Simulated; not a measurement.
**Data sheet: Rb (DFT)**

Rb:
```cif
data_Rb2
_chemical_formula_sum 'Rb2'
_space_group_name_H-M_alt 'Im-3m'
_space_group_IT_number 229
_space_group_name_Hall '-I 4 2 3'
_cell_length_a 5.67090
_cell_length_b 5.67090
_cell_length_c 5.67090
_cell_angle_alpha 90.000
_cell_angle_beta 90.000
_cell_angle_gamma 90.000
loop_
_atom_site_label
_atom_site_type_symbol
_atom_site_symmetry_multiplicity
_atom_site_Wyckoff_symbol
_atom_site_fract_x
_atom_site_fract_y
_atom_site_fract_z
_atom_site_occupancy
Rb1 Rb 2 a 0.00000 0.00000 0.00000 1
```
(The calculation used a cell of 1 atom; values per cell refer to that cell.)

Space group Im-3m (No. 229), bcc (W type); conventional cell a = b = c = 5.671 Å, α = β = γ = 90.00°.

Method: plane-wave PAW PBE. Geometry: relaxed at this level of theory. Other levels are named where they apply.

**Cell and energy**

```yaml
volume_per_atom: 91.19 Å³
density: 1.56 g/cm³
```

**Electronic structure**

```yaml
electronic_character: metallic (no gap)
Density of states at the Fermi level: 0.91 states/eV per atom (mean over ±0.08 eV)
```

**Mechanics**

```yaml
Bulk modulus (Birch–Murnaghan fit): 2.8 GPa
Pressure derivative B′: 3.8
Elastic constants (relaxed ions, GPa): C11 = 3.0, C12 = 2.6, C44 = 2.0
mechanical_stability: stable (all eigenvalues of C positive)
hill_bulk_and_shear_moduli: 2.8 and 0.9 GPa
Young's modulus: 2.3 GPa
Poisson's ratio: 0.36
debye_temperature_from_the_elastic_constants: 55.1 K
```

Measured values beside these (the calculation is for a static lattice, so differences also hold thermal and zero-point effects unless the basis says static lattice):

| quantity | measured | PBE | basis and source |
|---|---|---|---|
| a (Å) | 5.576 | 5.671 | static lattice; 0 K; as given in Gábor I. Csonka, John P. Perdew, Adrienn Ruzsinszky et al., Physical Review B (2009), arXiv:0903.4037 |
| B₀ (GPa) | 2.9 | 2.8 | static lattice; 0 K; corrected for temperature and zero-point phonon effects; sources disagree; as given in H. Levämäki, M. P. J. Punkkinen, K. Kokko et al., Physical Review B (2014), arXiv:1402.3671 |
| C11 (GPa) | 3.4 | 3.0 | temperature not stated; as given in arXiv:1601.06701 |
| C12 (GPa) | 2.9 | 2.6 | temperature not stated; as given in arXiv:1601.06701 |
| C44 (GPa) | 2.2 | 2.0 | temperature not stated; as given in arXiv:1601.06701 |

The cell was relaxed with PBE under the symmetry of its start. As this level gives no gap, shear constants depend on the k-mesh and smearing (Fermi–Dirac, 0.1 eV here). Scalar-relativistic: spin–orbit coupling is off unless named, which matters more the heavier the elements.

Potentials: the later of the program's two PAW sets.
